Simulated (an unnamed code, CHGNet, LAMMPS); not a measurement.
# How well does each level of theory give the surface energy (computed: mean of the (100), (110) and (111) faces) of bcc W?

Reference value: 3.27 J/m² (measured, temperature not stated, averaged over many facets (from liquid surface tension), sources range from 3.27 to 3.68; as tabulated in Bhattarai et al. (2019), arXiv:1904.00263).

```
level (code)                   value (J/m²)
-----------------------------  ------------
EAM W_zhou.eam.alloy (LAMMPS)          2.96
MEAM library.meam-W (LAMMPS)           2.13
CHGNet-r²SCAN (CHGNet)                 2.39
LDA (unnamed code)                           4.01
PBE (unnamed code)                            [?]
PBEsol (unnamed code)                         [?]
```

Task: What belongs in the gaps?

Result: 
- PBE (unnamed code), value (J/m²): 3.60
- PBEsol (unnamed code), value (J/m²): 3.93

Differences against the reference: EAM W_zhou.eam.alloy -9.5 %, MEAM library.meam-W -35 %, CHGNet-r²SCAN -27 %, LDA +23 %, PBE +10.1 %, PBEsol +20 %.

Nearest, and too close to rank with a margin of 12.7 % (twice that across the reference) picked here for doubts on the reference and the settings, and for temperature and zero-point motion: EAM W_zhou.eam.alloy (-9.5 %), PBE (+10.1 %), PBEsol (+20 %), LDA (+23 %). MEAM library.meam-W (-35 %) misses by most. Within 30 %: EAM W_zhou.eam.alloy, CHGNet-r²SCAN, LDA, PBE, PBEsol.

Density-functional levels without +SOC have no spin–orbit coupling. Computed faces are unreconstructed. Each level is taken at its own relaxed cell. The unnamed code's density-functional and Hartree–Fock values are scalar-relativistic unless marked +SOC, with PAW data made under PBE.

Empirical potentials (EAM W_zhou.eam.alloy, MEAM library.meam-W) are fitted to chosen data, which need not cover the solid at hand: agreement can be built in, and what lay outside the fit can be far off. Machine-learned potentials (CHGNet-r²SCAN) are trained on DFT data, which may include these solids.

Differences are worked out from the printed values.
